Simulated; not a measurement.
# Si₂O (triplet): wB97M-V, B2PLYP, RPA-PBE over vertical spin and charge gaps and displaced geometries, cc-pVDZ

Aim: run Si₂O (triplet) with these functionals over vertical spin and charge gaps and displaced geometries, and hold them against the top wave-function level at the same points.

The runs use an electronic-structure code, Gaussian basis; cc-pVDZ, all electrons in the functionals, frozen cores in the correlation of double hybrids and RPA.

The runs, in order: wB97M-V, B2PLYP, RPA-PBE, at charge 0, triplet; charge 0, singlet; charge 0, quintet; charge 1, doublet; charge 1, quartet; displaced geometry v1; displaced geometry v2 (not every functional at every point).

41 further runs of the same task are left out: 10 for a known fault of the program, 19 that didn't finish, 12 set aside as unsound or not needed.

## Step 1: What is computed

The geometry is a PBE0/def2-TZVP stationary point (not a proven minimum).

3 atoms, charge 0, spin multiplicity 3.

Atoms are counted from 1 here; the program's logs count them from 0.

Bond lengths: Si1–O2 1.638 Å, O2–Si3 1.638 Å. Angles: Si1–O2–Si3 180.0°.

No dispersion term is added; wB97M-V holds VV10 nonlocal correlation.

The geometry shown and the zero of energy belong to the point charge 0, triplet. The yardstick, UCCSD(T), and other wave-function levels (R restricted, U unrestricted, valence and pair active spaces) come from earlier runs.

## Step 2: wB97M-V, charge 0, triplet

Input file in.yaml:

```yaml
crystal:
  periodic: [false, false, false]
  atoms:
    - {symbol: Si, position_ang: [0.000000, 0.000000, 1.638100]}
    - {symbol: O, position_ang: [0.000000, 0.000000, 0.000000]}
    - {symbol: Si, position_ang: [0.000000, 0.000000, -1.638100]}
basis:
  gaussian: {orbitals: cc-pVDZ}
magnetization: {spin_polarized: true, initial_magnetization: 2}
hamiltonian: {xc: {name: wB97M-V}}
output: {forces: true, orbitals: {seedname: orbitals}}
```

Launch:

```bash
dft run in.yaml --threads 1 --pin off --events-out ev --progress --plain --max-ram 2393MiB
```

What it wrote, cut to the lines that bear on the results:

```text
Functional definition: wB97M-V
  name "wB97M-V"
  cite "Mardirossian & Head-Gordon, J. Chem. Phys. 144, 214110 (2016) doi:10.1063/1.4952647"
  cite "Becke, J. Chem. Phys. 107, 8554 (1997) doi:10.1063/1.475007"
  cite "Vydrov & Van Voorhis, J. Chem. Phys. 133, 244103 (2010) doi:10.1063/1.3521275"
  # Of w^i u^j: cxij and so on, Table III.
[...]
  gx(w, u) = 1 - cx + cx01*u + cx10*w
  gss(w, u) = css00 + css04*u^4 + css10*w + css20*w^2 + css43*w^4*u^3
  gos(w, u) = cos00 + cos10*w + (cos20 + cos21*u)*w^2 + (cos60 + cos61*u)*w^6
[...]
      + integral(e_c_pw_mod_opposite_spin*gos(b97_w_opposite, b97_u_opposite)) + vv10(b, c)
501 factors; integrals over basis functions are off by at most 4.9e-4 eV
151 factors; integrals over basis functions are off by at most 1.1e-5 eV
[...]
mean field -17798.76378828 eV, -654.0925047840 hartree, gradient 1.3e-5 eV, S^2 2.007436; 5 other end points of the search recorded, 0 dependent functions left out
[...]
reference -17798.76381873 eV, -654.0925059029 hartree; 19, 17 occupied and 31, 33 virtual orbitals, 501 factors
Total energy: -17798.76381873 eV, -654.0925059029 hartree
Atom 0 at     0.000000     0.000000     1.638100 Å, force     0.000000    -0.000000     1.544968 eV/Å
Atom 1 at     0.000000     0.000000     0.000000 Å, force    -0.000000     0.000000     0.000000 eV/Å
Atom 2 at     0.000000     0.000000    -1.638100 Å, force    -0.000000    -0.000000    -1.544968 eV/Å
Dipole moment:     0.000000    -0.000000    -0.000001 e Å
```

Run time: 18 s. Hardware: 1 thread of Arm Neoverse V2, shared host.

From the report: ⟨S²⟩ of the determinant 2.007 (pure triplet: 2.00).

## Step 3: wB97M-V, charge 0, singlet

Changes to in.yaml since step 2:

```diff
@@ -8,3 +8,3 @@
   gaussian: {orbitals: cc-pVDZ}
-magnetization: {spin_polarized: true, initial_magnetization: 2}
+magnetization: {spin_polarized: true, initial_magnetization: 0}
 hamiltonian: {xc: {name: wB97M-V}}
```

Launched as before.

What it wrote, cut to the lines that bear on the results:

```text
Functional definition: wB97M-V
  name "wB97M-V"
  cite "Mardirossian & Head-Gordon, J. Chem. Phys. 144, 214110 (2016) doi:10.1063/1.4952647"
  cite "Becke, J. Chem. Phys. 107, 8554 (1997) doi:10.1063/1.475007"
  cite "Vydrov & Van Voorhis, J. Chem. Phys. 133, 244103 (2010) doi:10.1063/1.3521275"
  # Of w^i u^j: cxij and so on, Table III.
[...]
  gx(w, u) = 1 - cx + cx01*u + cx10*w
  gss(w, u) = css00 + css04*u^4 + css10*w + css20*w^2 + css43*w^4*u^3
  gos(w, u) = cos00 + cos10*w + (cos20 + cos21*u)*w^2 + (cos60 + cos61*u)*w^6
[...]
      + integral(e_c_pw_mod_opposite_spin*gos(b97_w_opposite, b97_u_opposite)) + vv10(b, c)
501 factors; integrals over basis functions are off by at most 4.9e-4 eV
151 factors; integrals over basis functions are off by at most 1.1e-5 eV
[...]
mean field -17798.67432174 eV, -654.0892169492 hartree, gradient 7.2e-6 eV, S^2 1.002492; 9 other end points of the search recorded, 0 dependent functions left out
[...]
reference -17798.67435251 eV, -654.0892180800 hartree; 18, 18 occupied and 32, 32 virtual orbitals, 501 factors
Total energy: -17798.67435251 eV, -654.0892180800 hartree
Atom 0 at     0.000000     0.000000     1.638100 Å, force     0.000000    -0.000000     1.648794 eV/Å
Atom 1 at     0.000000     0.000000     0.000000 Å, force    -0.000000     0.000000     0.000000 eV/Å
Atom 2 at     0.000000     0.000000    -1.638100 Å, force    -0.000000    -0.000000    -1.648794 eV/Å
Dipole moment:     0.000000    -0.000000    -0.000000 e Å
```

Run time: 34 s. Hardware: 1 thread of Arm Neoverse V2, shared host.

From the report: ⟨S²⟩ of the determinant 1.002 (pure singlet: 0.00). The determinant is far from a pure spin state, so its energy mixes those of several spin states (harmless only where they are near-degenerate, as at dissociation).

From charge 0, triplet: +2.1 kcal/mol.

## Step 4: wB97M-V, charge 0, quintet

Changes to in.yaml since step 3:

```diff
@@ -8,4 +8,4 @@
   gaussian: {orbitals: cc-pVDZ}
-magnetization: {spin_polarized: true, initial_magnetization: 0}
+magnetization: {spin_polarized: true, initial_magnetization: 4}
 hamiltonian: {xc: {name: wB97M-V}}
-output: {forces: true, orbitals: {seedname: orbitals}}
+output: {orbitals: {seedname: orbitals}}
```

Same command.

What it wrote, cut to the lines that bear on the results:

```text
Functional definition: wB97M-V
  name "wB97M-V"
  cite "Mardirossian & Head-Gordon, J. Chem. Phys. 144, 214110 (2016) doi:10.1063/1.4952647"
  cite "Becke, J. Chem. Phys. 107, 8554 (1997) doi:10.1063/1.475007"
  cite "Vydrov & Van Voorhis, J. Chem. Phys. 133, 244103 (2010) doi:10.1063/1.3521275"
  # Of w^i u^j: cxij and so on, Table III.
[...]
  gx(w, u) = 1 - cx + cx01*u + cx10*w
  gss(w, u) = css00 + css04*u^4 + css10*w + css20*w^2 + css43*w^4*u^3
  gos(w, u) = cos00 + cos10*w + (cos20 + cos21*u)*w^2 + (cos60 + cos61*u)*w^6
[...]
      + integral(e_c_pw_mod_opposite_spin*gos(b97_w_opposite, b97_u_opposite)) + vv10(b, c)
501 factors; integrals over basis functions are off by at most 4.9e-4 eV
151 factors; integrals over basis functions are off by at most 1.1e-5 eV
[...]
mean field -17794.60563320 eV, -653.9396954031 hartree, gradient 8.8e-5 eV, S^2 6.002380; 2 other end points of the search recorded, 0 dependent functions left out
reference -17794.60566219 eV, -653.9396964687 hartree; 20, 16 occupied and 30, 34 virtual orbitals, 501 factors
Total energy: -17794.60566219 eV, -653.9396964687 hartree
```

It took 14 s on 1 thread of Arm Neoverse V2, shared host.

From the report: ⟨S²⟩ of the determinant 6.002 (pure quintet: 6.00).

From charge 0, triplet: +95.9 kcal/mol.

## Step 5: wB97M-V, charge 1, doublet

Changes to in.yaml since step 4:

```diff
@@ -8,4 +8,5 @@
   gaussian: {orbitals: cc-pVDZ}
-magnetization: {spin_polarized: true, initial_magnetization: 4}
+total_charge: 1
+magnetization: {spin_polarized: true, initial_magnetization: 1}
 hamiltonian: {xc: {name: wB97M-V}}
-output: {orbitals: {seedname: orbitals}}
+output: {forces: true, orbitals: {seedname: orbitals}}
```

Same command.

What it wrote, cut to the lines that bear on the results:

```text
Functional definition: wB97M-V
  name "wB97M-V"
  cite "Mardirossian & Head-Gordon, J. Chem. Phys. 144, 214110 (2016) doi:10.1063/1.4952647"
  cite "Becke, J. Chem. Phys. 107, 8554 (1997) doi:10.1063/1.475007"
  cite "Vydrov & Van Voorhis, J. Chem. Phys. 133, 244103 (2010) doi:10.1063/1.3521275"
  # Of w^i u^j: cxij and so on, Table III.
[...]
  gx(w, u) = 1 - cx + cx01*u + cx10*w
  gss(w, u) = css00 + css04*u^4 + css10*w + css20*w^2 + css43*w^4*u^3
  gos(w, u) = cos00 + cos10*w + (cos20 + cos21*u)*w^2 + (cos60 + cos61*u)*w^6
[...]
      + integral(e_c_pw_mod_opposite_spin*gos(b97_w_opposite, b97_u_opposite)) + vv10(b, c)
497 factors; integrals over basis functions are off by at most 4.9e-4 eV
151 factors; integrals over basis functions are off by at most 1.1e-5 eV
[...]
mean field -17792.60836567 eV, -653.8662971753 hartree, gradient 9.9e-6 eV, S^2 0.757396; 2 other end points of the search recorded, 0 dependent functions left out
[...]
reference -17792.60839918 eV, -653.8662984069 hartree; 18, 17 occupied and 32, 33 virtual orbitals, 497 factors
Total energy: -17792.60839918 eV, -653.8662984069 hartree
Atom 0 at     0.000000     0.000000     1.638100 Å, force     0.000000     0.000000     1.274458 eV/Å
Atom 1 at     0.000000     0.000000     0.000000 Å, force    -0.000000     0.000000    -0.000000 eV/Å
Atom 2 at     0.000000     0.000000    -1.638100 Å, force     0.000000    -0.000000    -1.274458 eV/Å
Dipole moment:     0.000000    -0.000000    -0.000000 e Å
```

Wall time 8.5 s (1 thread of Arm Neoverse V2, shared host).

From the report: ⟨S²⟩ of the determinant 0.757 (pure doublet: 0.75).

From charge 0, triplet: +141.9 kcal/mol.

## Step 6: wB97M-V, charge 1, quartet

Changes to in.yaml since step 5:

```diff
@@ -9,4 +9,4 @@
 total_charge: 1
-magnetization: {spin_polarized: true, initial_magnetization: 1}
+magnetization: {spin_polarized: true, initial_magnetization: 3}
 hamiltonian: {xc: {name: wB97M-V}}
-output: {forces: true, orbitals: {seedname: orbitals}}
+output: {orbitals: {seedname: orbitals}}
```

Same command.

What it wrote, cut to the lines that bear on the results:

```text
Functional definition: wB97M-V
  name "wB97M-V"
  cite "Mardirossian & Head-Gordon, J. Chem. Phys. 144, 214110 (2016) doi:10.1063/1.4952647"
  cite "Becke, J. Chem. Phys. 107, 8554 (1997) doi:10.1063/1.475007"
  cite "Vydrov & Van Voorhis, J. Chem. Phys. 133, 244103 (2010) doi:10.1063/1.3521275"
  # Of w^i u^j: cxij and so on, Table III.
[...]
  gx(w, u) = 1 - cx + cx01*u + cx10*w
  gss(w, u) = css00 + css04*u^4 + css10*w + css20*w^2 + css43*w^4*u^3
  gos(w, u) = cos00 + cos10*w + (cos20 + cos21*u)*w^2 + (cos60 + cos61*u)*w^6
[...]
      + integral(e_c_pw_mod_opposite_spin*gos(b97_w_opposite, b97_u_opposite)) + vv10(b, c)
497 factors; integrals over basis functions are off by at most 4.9e-4 eV
151 factors; integrals over basis functions are off by at most 1.1e-5 eV
[...]
mean field -17788.57223511 eV, -653.7179721129 hartree, gradient 2.5e-5 eV, S^2 3.756479; 7 other end points of the search recorded, 0 dependent functions left out
reference -17788.57226743 eV, -653.7179733008 hartree; 19, 16 occupied and 31, 34 virtual orbitals, 497 factors
Total energy: -17788.57226743 eV, -653.7179733008 hartree
```

Wall time 21 s (1 thread of Arm Neoverse V2, shared host).

From the report: ⟨S²⟩ of the determinant 3.756 (pure quartet: 3.75).

From charge 0, triplet: +235.0 kcal/mol.

## Step 7: B2PLYP, charge 0, triplet

Input file in.yaml:

```yaml
crystal:
  periodic: [false, false, false]
  atoms:
    - {symbol: Si, position_ang: [0.000000, 0.000000, 1.638100]}
    - {symbol: O, position_ang: [0.000000, 0.000000, 0.000000]}
    - {symbol: Si, position_ang: [0.000000, 0.000000, -1.638100]}
basis:
  gaussian: {orbitals: cc-pVDZ}
magnetization: {spin_polarized: true, initial_magnetization: 2}
hamiltonian: {xc: {name: B2PLYP}}
correlation: {electrons: outside_noble_gas}
```

Same command.

What it wrote, cut to the lines that bear on the results:

```text
Functional definition: B2PLYP
  name "B2PLYP"
  cite "Grimme, J. Chem. Phys. 124, 034108 (2006) doi:10.1063/1.2148954"
  cite "Becke, Phys. Rev. A 38, 3098 (1988) doi:10.1103/PhysRevA.38.3098"
  cite "Lee, Yang & Parr, Phys. Rev. B 37, 785 (1988) doi:10.1103/PhysRevB.37.785"
[...]
501 factors; integrals over basis functions are off by at most 4.9e-4 eV
[...]
mean field -17788.89215124 eV, -653.7297288141 hartree, gradient 6.8e-6 eV, S^2 2.019046; 7 other end points of the search recorded, 0 dependent functions left out
11 core orbitals not correlated: weight in the atoms' cores, before any rotation towards them, 1.000 or more for the frozen orbitals, at most 0.000 for the correlated occupied ones
reference -17788.89226998 eV, -653.7297331775 hartree; 8, 6 occupied and 31, 33 virtual orbitals, 501 factors
second order -10.61916545 eV of doubles, -0.00000000 eV of singles
Total energy: -17791.75944465 eV, -653.8350999033 hartree
```

Run time: 6.5 s. Hardware: 1 thread of Arm Neoverse V2, shared host.

From the report: ⟨S²⟩ of the determinant 2.019 (pure triplet: 2.00).

## Step 8: B2PLYP, charge 0, singlet

Changes to in.yaml since step 7:

```diff
@@ -8,3 +8,3 @@
   gaussian: {orbitals: cc-pVDZ}
-magnetization: {spin_polarized: true, initial_magnetization: 2}
+magnetization: {spin_polarized: true, initial_magnetization: 0}
 hamiltonian: {xc: {name: B2PLYP}}
```

Launched as before.

What it wrote, cut to the lines that bear on the results:

```text
Functional definition: B2PLYP
  name "B2PLYP"
  cite "Grimme, J. Chem. Phys. 124, 034108 (2006) doi:10.1063/1.2148954"
  cite "Becke, Phys. Rev. A 38, 3098 (1988) doi:10.1103/PhysRevA.38.3098"
  cite "Lee, Yang & Parr, Phys. Rev. B 37, 785 (1988) doi:10.1103/PhysRevB.37.785"
[...]
501 factors; integrals over basis functions are off by at most 4.9e-4 eV
[...]
mean field -17788.83719485 eV, -653.7277092040 hartree, gradient 2.0e-6 eV, S^2 1.015367; 8 other end points of the search recorded, 0 dependent functions left out
11 core orbitals not correlated: weight in the atoms' cores, before any rotation towards them, 1.000 or more for the frozen orbitals, at most 0.000 for the correlated occupied ones
reference -17788.83731365 eV, -653.7277135695 hartree; 7, 7 occupied and 32, 32 virtual orbitals, 501 factors
second order -10.48688969 eV of doubles, -0.00000000 eV of singles
Total energy: -17791.66877386 eV, -653.8317678133 hartree
```

It took 8.5 s on 1 thread of Arm Neoverse V2, shared host.

From the report: ⟨S²⟩ of the determinant 1.015 (pure singlet: 0.00). The determinant is far from a pure spin state, so its energy mixes those of several spin states (harmless only where they are near-degenerate, as at dissociation).

From charge 0, triplet: +2.1 kcal/mol.

## Step 9: B2PLYP, charge 0, quintet

Changes to in.yaml since step 8:

```diff
@@ -8,3 +8,3 @@
   gaussian: {orbitals: cc-pVDZ}
-magnetization: {spin_polarized: true, initial_magnetization: 0}
+magnetization: {spin_polarized: true, initial_magnetization: 4}
 hamiltonian: {xc: {name: B2PLYP}}
```

The command is unchanged.

What it wrote, cut to the lines that bear on the results:

```text
Functional definition: B2PLYP
  name "B2PLYP"
  cite "Grimme, J. Chem. Phys. 124, 034108 (2006) doi:10.1063/1.2148954"
  cite "Becke, Phys. Rev. A 38, 3098 (1988) doi:10.1103/PhysRevA.38.3098"
  cite "Lee, Yang & Parr, Phys. Rev. B 37, 785 (1988) doi:10.1103/PhysRevB.37.785"
[...]
501 factors; integrals over basis functions are off by at most 4.9e-4 eV
[...]
mean field -17785.32633931 eV, -653.5986876425 hartree, gradient 2.7e-6 eV, S^2 6.008967; 2 other end points of the search recorded, 0 dependent functions left out
11 core orbitals not correlated: weight in the atoms' cores, before any rotation towards them, 1.000 or more for the frozen orbitals, at most 0.000 for the correlated occupied ones
reference -17785.32645443 eV, -653.5986918731 hartree; 9, 5 occupied and 30, 34 virtual orbitals, 501 factors
second order -9.48300807 eV of doubles, -0.00000000 eV of singles
Total energy: -17787.88686661 eV, -653.6927852852 hartree
```

Wall time 4.7 s (1 thread of Arm Neoverse V2, shared host).

From the report: ⟨S²⟩ of the determinant 6.009 (pure quintet: 6.00).

From charge 0, triplet: +89.3 kcal/mol.

## Step 10: B2PLYP, charge 1, doublet

Changes to in.yaml since step 9:

```diff
@@ -8,3 +8,4 @@
   gaussian: {orbitals: cc-pVDZ}
-magnetization: {spin_polarized: true, initial_magnetization: 4}
+total_charge: 1
+magnetization: {spin_polarized: true, initial_magnetization: 1}
 hamiltonian: {xc: {name: B2PLYP}}
```

Launched as before.

What it wrote, cut to the lines that bear on the results:

```text
Functional definition: B2PLYP
  name "B2PLYP"
  cite "Grimme, J. Chem. Phys. 124, 034108 (2006) doi:10.1063/1.2148954"
  cite "Becke, Phys. Rev. A 38, 3098 (1988) doi:10.1103/PhysRevA.38.3098"
  cite "Lee, Yang & Parr, Phys. Rev. B 37, 785 (1988) doi:10.1103/PhysRevB.37.785"
[...]
497 factors; integrals over basis functions are off by at most 4.9e-4 eV
[...]
mean field -17782.66615755 eV, -653.5009277660 hartree, gradient 6.0e-6 eV, S^2 0.767824; 2 other end points of the search recorded, 0 dependent functions left out
11 core orbitals not correlated: weight in the atoms' cores, before any rotation towards them, 1.000 or more for the frozen orbitals, at most 0.000 for the correlated occupied ones
reference -17782.66628036 eV, -653.5009322790 hartree; 7, 6 occupied and 32, 33 virtual orbitals, 497 factors
second order -10.53781514 eV of doubles, -0.00000000 eV of singles
Total energy: -17785.51149045 eV, -653.6054918212 hartree
```

Wall time 2.4 s (1 thread of Arm Neoverse V2, shared host).

From the report: ⟨S²⟩ of the determinant 0.768 (pure doublet: 0.75).

From charge 0, triplet: +144.1 kcal/mol.

## Step 11: B2PLYP, charge 1, quartet

Changes to in.yaml since step 10:

```diff
@@ -9,3 +9,3 @@
 total_charge: 1
-magnetization: {spin_polarized: true, initial_magnetization: 1}
+magnetization: {spin_polarized: true, initial_magnetization: 3}
 hamiltonian: {xc: {name: B2PLYP}}
```

Same command.

What it wrote, cut to the lines that bear on the results:

```text
Functional definition: B2PLYP
  name "B2PLYP"
  cite "Grimme, J. Chem. Phys. 124, 034108 (2006) doi:10.1063/1.2148954"
  cite "Becke, Phys. Rev. A 38, 3098 (1988) doi:10.1103/PhysRevA.38.3098"
  cite "Lee, Yang & Parr, Phys. Rev. B 37, 785 (1988) doi:10.1103/PhysRevB.37.785"
[...]
497 factors; integrals over basis functions are off by at most 4.9e-4 eV
[...]
mean field -17779.16198746 eV, -653.3721518903 hartree, gradient 2.9e-6 eV, S^2 3.758094; 8 other end points of the search recorded, 0 dependent functions left out
11 core orbitals not correlated: weight in the atoms' cores, before any rotation towards them, 1.000 or more for the frozen orbitals, at most 0.000 for the correlated occupied ones
reference -17779.16211168 eV, -653.3721564554 hartree; 8, 5 occupied and 31, 34 virtual orbitals, 497 factors
second order -9.87201858 eV of doubles, -0.00000000 eV of singles
Total energy: -17781.82755670 eV, -653.4701097530 hartree
```

Run time: 11 s. Hardware: 1 thread of Arm Neoverse V2, shared host.

From the report: ⟨S²⟩ of the determinant 3.758 (pure quartet: 3.75).

From charge 0, triplet: +229.0 kcal/mol.

## Step 12: B2PLYP, displaced geometry v1

Input file in.yaml:

```yaml
crystal:
  periodic: [false, false, false]
  atoms:
    - {symbol: Si, position_ang: [-0.015433, -0.009008, 1.659740]}
    - {symbol: O, position_ang: [-0.016266, -0.025151, 0.010487]}
    - {symbol: Si, position_ang: [0.031698, 0.034159, -1.670227]}
basis:
  gaussian: {orbitals: cc-pVDZ}
magnetization: {spin_polarized: true, initial_magnetization: 2}
hamiltonian: {xc: {name: B2PLYP}}
correlation: {electrons: outside_noble_gas}
```

Same command.

What it wrote, cut to the lines that bear on the results:

```text
Functional definition: B2PLYP
  name "B2PLYP"
  cite "Grimme, J. Chem. Phys. 124, 034108 (2006) doi:10.1063/1.2148954"
  cite "Becke, Phys. Rev. A 38, 3098 (1988) doi:10.1103/PhysRevA.38.3098"
  cite "Lee, Yang & Parr, Phys. Rev. B 37, 785 (1988) doi:10.1103/PhysRevB.37.785"
[...]
499 factors; integrals over basis functions are off by at most 5.2e-4 eV
[...]
mean field -17788.93215437 eV, -653.7311989019 hartree, gradient 9.2e-11 eV, S^2 2.019057; 6 other end points of the search recorded, 0 dependent functions left out
11 core orbitals not correlated: weight in the atoms' cores, before any rotation towards them, 1.000 or more for the frozen orbitals, at most 0.000 for the correlated occupied ones
reference -17788.93227475 eV, -653.7312033258 hartree; 8, 6 occupied and 31, 33 virtual orbitals, 499 factors
second order -10.70021752 eV of doubles, -0.00000000 eV of singles
Total energy: -17791.82133348 eV, -653.8373742759 hartree
```

Run time: 54 s. Hardware: 1 thread of Arm Neoverse V2, shared host.

From the report: ⟨S²⟩ of the determinant 2.019 (pure triplet: 2.00).

From charge 0, triplet: -1.4 kcal/mol.

## Step 13: B2PLYP, displaced geometry v2

Input file in.yaml:

```yaml
crystal:
  periodic: [false, false, false]
  atoms:
    - {symbol: Si, position_ang: [0.084376, 0.005225, 1.633098]}
    - {symbol: O, position_ang: [-0.080498, 0.013599, 0.006591]}
    - {symbol: Si, position_ang: [-0.003878, -0.018825, -1.639689]}
basis:
  gaussian: {orbitals: cc-pVDZ}
magnetization: {spin_polarized: true, initial_magnetization: 2}
hamiltonian: {xc: {name: B2PLYP}}
correlation: {electrons: outside_noble_gas}
```

Launched as before.

What it wrote, cut to the lines that bear on the results:

```text
Functional definition: B2PLYP
  name "B2PLYP"
  cite "Grimme, J. Chem. Phys. 124, 034108 (2006) doi:10.1063/1.2148954"
  cite "Becke, Phys. Rev. A 38, 3098 (1988) doi:10.1103/PhysRevA.38.3098"
  cite "Lee, Yang & Parr, Phys. Rev. B 37, 785 (1988) doi:10.1103/PhysRevB.37.785"
[...]
499 factors; integrals over basis functions are off by at most 4.8e-4 eV
[...]
mean field -17788.88729094 eV, -653.7295502013 hartree, gradient 1.6e-10 eV, S^2 2.018826; 6 other end points of the search recorded, 0 dependent functions left out
11 core orbitals not correlated: weight in the atoms' cores, before any rotation towards them, 1.000 or more for the frozen orbitals, at most 0.000 for the correlated occupied ones
reference -17788.88741172 eV, -653.7295546399 hartree; 8, 6 occupied and 31, 33 virtual orbitals, 499 factors
second order -10.61463421 eV of doubles, -0.00000000 eV of singles
Total energy: -17791.75336296 eV, -653.8348764052 hartree
```

Run time: 67 s. Hardware: 1 thread of Arm Neoverse V2, shared host.

From the report: ⟨S²⟩ of the determinant 2.019 (pure triplet: 2.00).

From charge 0, triplet: +0.1 kcal/mol.

(Continued in part 2 of 2.)
